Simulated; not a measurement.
# LiNa− (doublet): correlated methods under varied settings

What do other methods and options give for LiNa− (doublet) at this geometry, and how long do they take?

Method: the settings change from run to run; program: unnamed code, Gaussian basis.

14 further runs of the same task are left out: 5 for a known fault of the program, 9 set aside as unsound or not needed. Runs told in other sessions of the task aren't counted.

**1. The system**

The geometry is a PBE0/def2-TZVPD stationary point (not a proven minimum).

2 atoms, charge -1, spin multiplicity 2.

Atoms are counted from 1 here; the program's logs count them from 0.

No contacts short enough for the rule that draws bonds.

**2. CCSD(T) on ROHF/cc-pVTZ**

in.yaml reads:

```yaml
crystal:
  periodic: [false, false, false]
  atoms:
    - {symbol: Li, position_ang: [0.000000, 0.000000, 0.000000]}
    - {symbol: Na, position_ang: [0.000000, 0.000000, 3.318000]}
basis:
  gaussian: {orbitals: cc-pVTZ}
total_charge: -1
magnetization: {spin_polarized: false, initial_magnetization: 1}
correlation: {method: ccsd_t, electrons: outside_noble_gas}
accuracy: high
```

On the command line:

```
$ dft run in.yaml --threads 1 --pin off --events-out ev --progress --plain --max-ram 2393MiB
```

Standard output (excerpt; [...] marks lines left out):

```text
Functional definition: HF
  name "HF"
  cite "Fock, Z. Phys. 61, 126 (1930) doi:10.1007/BF01340294"
  parent pbe
[...]
847 factors; integrals over basis functions are off by at most 3.8e-9 eV
[...]
mean field -4606.81235308 eV, -169.2972313661 hartree, gradient 5.1e-8 eV, S^2 0.750000; 24 other end points of the search recorded, 0 dependent functions left out
[...]
determinant -4606.81235308 eV, -169.2972313661 hartree, with singles and doubles -4607.89443621 eV, -169.3369971879 hartree
determinant -4606.81059139 eV, -169.2971666251 hartree, with singles and doubles -4607.87600373 eV, -169.3363198064 hartree
determinant -4606.75532229 eV, -169.2951355231 hartree, with singles and doubles -4607.91106257 eV, -169.3376081952 hartree
determinant -4606.07771566 eV, -169.2702339387 hartree, with singles and doubles -4607.14681442 eV, -169.3095225938 hartree
determinant -4605.77111903 eV, -169.2589667207 hartree, with singles and doubles -4606.98106834 eV, -169.3034315376 hartree
determinant -4605.62303216 eV, -169.2535246283 hartree, with singles and doubles -4606.81375443 eV, -169.2972828647 hartree
determinant -4605.35681381 eV, -169.2437412845 hartree, with singles and doubles -4606.46880663 eV, -169.2846062671 hartree
determinant -4605.21629054 eV, -169.2385771497 hartree, with singles and doubles -4606.23056530 eV, -169.2758510594 hartree
determinant -4604.55375645 eV, -169.2142294710 hartree, with singles and doubles -4605.48079002 eV, -169.2482973262 hartree
determinant -4603.67655776 eV, -169.1819930136 hartree, with singles and doubles -4605.74325773 eV, -169.2579428368 hartree
determinant -4606.81235308 eV, -169.2972313661 hartree, with singles and doubles -4607.86215337 eV, -169.3358108151 hartree
determinant -4606.81059139 eV, -169.2971666251 hartree, with singles and doubles -4607.85080868 eV, -169.3353939055 hartree
determinant -4606.75532229 eV, -169.2951355231 hartree, with singles and doubles -4607.85844477 eV, -169.3356745267 hartree
[...]
6 core orbitals not correlated: weight in the atoms' cores, before any rotation towards them, 1.000 or more for the frozen orbitals, at most 0.000 for the correlated occupied ones
reference -4606.75532229 eV, -169.2951355231 hartree; 2, 1 occupied and 56, 57 virtual orbitals, 847 factors
second order -0.72813925 eV of doubles, -0.05631528 eV of singles
cycle   1  -1.10312187 eV  change    6.2e-7 eV  update   2.8e-6
[...]
cycle  20  -1.10312056 eV  change   4.6e-11 eV  update  2.0e-10
perturbative correction -0.04374431 eV, -0.0016075739 hartree
Total energy: -4607.90218716 eV, -169.3372820297 hartree
```

It took 21 s on 1 thread of Intel Xeon at 2.80GHz, shared host; peak memory 0.29 GiB.

From the report: correlation -1.1469 eV; T1 0.068; largest double amplitude 0.10.

**3. CISDTQ/def2-SVP**

in.yaml reads:

```yaml
crystal:
  periodic: [false, false, false]
  atoms:
    - {symbol: Li, position_ang: [0.000000, 0.000000, 0.000000]}
    - {symbol: Na, position_ang: [0.000000, 0.000000, 3.318000]}
basis:
  gaussian: {orbitals: def2-SVP}
total_charge: -1
magnetization: {spin_polarized: false, initial_magnetization: 1}
correlation: {active_space: {ras: {orbitals: [1, 1, 16], electrons: 3, max_holes: 4, max_particles: 4}, fixed_orbitals: true}}
```

Same command.

Standard output:

```text
Functional definition: HF
  name "HF"
  cite "Fock, Z. Phys. 61, 126 (1930) doi:10.1007/BF01340294"
  parent pbe
  exchange = exact_x
  correlation = 0
264 factors; integrals over basis functions are off by at most 2.7e-4 eV
mean field evaluation 1: about -4604.6505 eV, gradient 1.2e0 eV
mean field evaluation 2: about -4604.6563 eV, gradient 1.2e0 eV
mean field evaluation 4: about -4604.6953 eV, gradient 8.0e-2 eV
mean field evaluation 8: about -4604.6953 eV, gradient 2.9e-2 eV
mean field evaluation 16: about -4604.7218 eV, gradient 5.9e-2 eV
mean field evaluation 32: about -4604.7151 eV, gradient 1.3e-6 eV
mean field -4604.72204640 eV, -169.2204140125 hartree, gradient 5.9e-6 eV, S^2 0.750000; 6 other end points of the search recorded, 0 dependent functions left out
reference -4604.72204640 eV, -169.2204140125 hartree; 8, 7 occupied and 16, 17 virtual orbitals, 264 factors
state -4605.73056067 eV, -169.2574762282 hartree
Total energy: -4605.73056067 eV, -169.2574762282 hartree
```

Wall time 0.63 s (1 thread of Intel Xeon at 2.80GHz, shared host).

From the report: 777 determinants.

**4. BCCD on UHF/def2-SVP**

in.yaml reads:

```yaml
crystal:
  periodic: [false, false, false]
  atoms:
    - {symbol: Li, position_ang: [0.000000, 0.000000, 0.000000]}
    - {symbol: Na, position_ang: [0.000000, 0.000000, 3.318000]}
basis:
  gaussian: {orbitals: def2-SVP}
total_charge: -1
magnetization: {spin_polarized: true, initial_magnetization: 1}
correlation: {method: bccd, electrons: outside_noble_gas, diis_vectors: 1}
output: {forces: true}
```

The command is unchanged.

Standard output (excerpt; [...] marks lines left out):

```text
Functional definition: HF
  name "HF"
  cite "Fock, Z. Phys. 61, 126 (1930) doi:10.1007/BF01340294"
  parent pbe
[...]
264 factors; integrals over basis functions are off by at most 2.7e-4 eV
[...]
mean field -4605.00364399 eV, -169.2307625330 hartree, gradient 5.2e-6 eV, S^2 1.128781; 13 other end points of the search recorded, 0 dependent functions left out
determinant -4605.00364399 eV, -169.2307625330 hartree, with singles and doubles -4605.69954323 eV, -169.2563363584 hartree
determinant -4604.64962101 eV, -169.2177524284 hartree, with singles and doubles -4605.66059875 eV, -169.2549051752 hartree
determinant -4604.64467402 eV, -169.2175706301 hartree, with singles and doubles -4605.64807418 eV, -169.2544449057 hartree
determinant -4604.64062513 eV, -169.2174218359 hartree, with singles and doubles -4605.63918294 eV, -169.2541181587 hartree
[...]
determinant -4604.64062513 eV, -169.2174218359 hartree, with singles and doubles -4605.66976245 eV, -169.2552419351 hartree
determinant -4604.64053757 eV, -169.2174186183 hartree, with singles and doubles -4605.67386123 eV, -169.2553925623 hartree
6 core orbitals not correlated: weight in the atoms' cores, before any rotation towards them, 1.000 or more for the frozen orbitals, at most 0.000 for the correlated occupied ones
reference -4605.00364399 eV, -169.2307625330 hartree; 2, 1 occupied and 16, 17 virtual orbitals, 264 factors
second order -0.30422068 eV of doubles, -0.00000000 eV of singles
cycle   1  -0.73801212 eV  change   -2.7e-2 eV  update   2.9e-2
[...]
cycle  32  -0.69958459 eV  change   -5.3e-9 eV  update   2.9e-7
[...]
Total energy: -4605.70322858 eV, -169.2564717926 hartree
Atom 0 at     0.000000     0.000000     0.000000 Å, force    -0.000000    -0.000000    -0.072859 eV/Å
Atom 1 at     0.000000     0.000000     3.318000 Å, force     0.000000    -0.000000     0.072859 eV/Å
Dipole moment:     0.000000    -0.000000     0.955652 e Å
```

Wall time 2.2 s (1 thread of Intel Xeon at 2.80GHz, shared host).

From the report: ⟨S²⟩ of the determinant 1.129 (pure doublet: 0.75); correlation -0.6996 eV; largest double amplitude 0.14.

**5. CCSDT(Q)/B/STO-3G**

in.yaml reads:

```yaml
crystal:
  periodic: [false, false, false]
  atoms:
    - {symbol: Li, position_ang: [0.000000, 0.000000, 0.000000]}
    - {symbol: Na, position_ang: [0.000000, 0.000000, 3.318000]}
basis:
  gaussian: {orbitals: STO-3G}
total_charge: -1
magnetization: {spin_polarized: false, initial_magnetization: 1}
hamiltonian: {xc: {name: r2SCAN}}
correlation: {method: ccsdt_q_b, electrons: outside_noble_gas}
output: {forces: true}
```

Same command.

Standard output (excerpt; [...] marks lines left out):

```text
Functional definition: r2SCAN
  name "r2SCAN"
  cite "Furness, Kaplan, Ning, Perdew & Sun, J. Phys. Chem. Lett. 11, 8208 (2020) doi:10.1021/acs.jpclett.0c02405"
  cite "Furness, Kaplan, Ning, Perdew & Sun, J. Phys. Chem. Lett. 11, 9248 (2020) doi:10.1021/acs.jpclett.0c03077"
  parent r2scan
[...]
210 factors; integrals over basis functions are off by at most 3.4e-8 eV
[...]
mean field -4556.09900776 eV, -167.4335503003 hartree, gradient 5.7e-6 eV, S^2 0.750000; 7 other end points of the search recorded, 0 dependent functions left out
[...]
6 core orbitals not correlated: weight in the atoms' cores, before any rotation towards them, 1.000 or more for the frozen orbitals, at most 0.000 for the correlated occupied ones
reference -4543.57511558 eV, -166.9733057517 hartree; 2, 1 occupied and 6, 7 virtual orbitals, 210 factors
second order -0.42339666 eV of doubles, -0.09434529 eV of singles
cycle   1  -0.64587854 eV  change   -1.3e-1 eV  update   6.7e-2
[...]
cycle  15  -0.82830933 eV  change   -7.4e-8 eV  update   2.0e-7
perturbative correction 0.00000000 eV, 0.0000000000 hartree
[...]
Total energy: -4544.40342491 eV, -167.0037455582 hartree
Atom 0 at     0.000000     0.000000     0.000000 Å, force     0.000000     0.000000     2.089822 eV/Å
Atom 1 at     0.000000     0.000000     3.318000 Å, force    -0.000000     0.000000    -2.089822 eV/Å
Dipole moment:    -0.000000    -0.000000     4.180019 e Å
```

Run time: 8 s. Hardware: 1 thread of Intel Xeon at 2.80GHz, shared host.

From the report: correlation -0.8283 eV; T1 0.038; largest double amplitude 0.18. The orbitals are Kohn-Sham ones, so correlation energy and T1 don't compare with those on Hartree-Fock orbitals.

**6. MRCISD+Q(7,4)/def2-SVPD**

in.yaml reads:

```yaml
crystal:
  periodic: [false, false, false]
  atoms:
    - {symbol: Li, position_ang: [0.000000, 0.000000, 0.000000]}
    - {symbol: Na, position_ang: [0.000000, 0.000000, 3.318000]}
basis:
  gaussian: {orbitals: def2-SVPD}
total_charge: -1
magnetization: {spin_polarized: false, initial_magnetization: 1}
correlation: {method: fic_mrcisd_q, electrons: valence, active_space: {window: {electrons: 7, orbitals: 4}}}
```

Launched as before.

Standard output (excerpt; [...] marks lines left out):

```text
Functional definition: HF
  name "HF"
  cite "Fock, Z. Phys. 61, 126 (1930) doi:10.1007/BF01340294"
  parent pbe
[...]
326 factors; integrals over basis functions are off by at most 2.1e-4 eV
[...]
mean field -4604.82327690 eV, -169.2241341647 hartree, gradient 3.1e-6 eV, S^2 0.750000; 13 other end points of the search recorded, 0 dependent functions left out
reference -4604.82327690 eV, -169.2241341647 hartree; 8, 7 occupied and 22, 23 virtual orbitals, 326 factors
state -4604.82327690 eV, -169.2241341647 hartree
contracted CI cycle   1: correlation 0.00000000 eV, 0.0000000000 hartree, residual 4.84e0 eV
contracted CI cycle   2: correlation -0.86834082 eV, -0.0319109366 hartree, residual 2.18e0 eV
contracted CI cycle   3: correlation -1.00322530 eV, -0.0368678496 hartree, residual 8.78e-1 eV
contracted CI cycle   4: correlation -1.02468495 eV, -0.0376564775 hartree, residual 3.80e-1 eV
contracted CI cycle   5: correlation -1.02894644 eV, -0.0378130841 hartree, residual 1.57e-1 eV
[...]
contracted CI cycle   7: correlation -1.06788579 eV, -0.0392440790 hartree, residual 3.30e-2 eV
contracted CI cycle   8: correlation -1.06791172 eV, -0.0392450318 hartree, residual 1.41e-2 eV
contracted CI cycle   9: correlation -1.06791918 eV, -0.0392453062 hartree, residual 8.32e-3 eV
contracted CI cycle  10: correlation -1.06792107 eV, -0.0392453755 hartree, residual 4.22e-3 eV
contracted CI cycle  11: correlation -1.06792146 eV, -0.0392453898 hartree, residual 1.51e-3 eV
contracted CI cycle  12: correlation -1.06792153 eV, -0.0392453924 hartree, residual 7.52e-4 eV
state -4604.82264304 eV, -169.2241108709 hartree; corrected -4606.07433255 eV, -169.2701096121 hartree
state -4604.82264304 eV, -169.2241108709 hartree; corrected -4606.07433255 eV, -169.2701096121 hartree
WARN: 3 active orbitals are nearly empty or full. The corrections depend on them more than the energy does, and are more stable in an active space without them
WARN: the results are in doubt because another end's mean lies 0.001 eV lower, and its corrected mean 0.058 eV higher
Total energy: -4606.07433255 eV, -169.2701096121 hartree
In doubt: another end's mean lies 0.001 eV lower, and its corrected mean 0.058 eV higher
```

It took 2.3 s on 1 thread of Intel Xeon at 2.80GHz, shared host.

From the report: 2 determinants; active occupations 2.00, 2.00, 2.00, 1.00. The program marks this result as in doubt; its last lines say why.

(Part 1 of 2 ends here.)
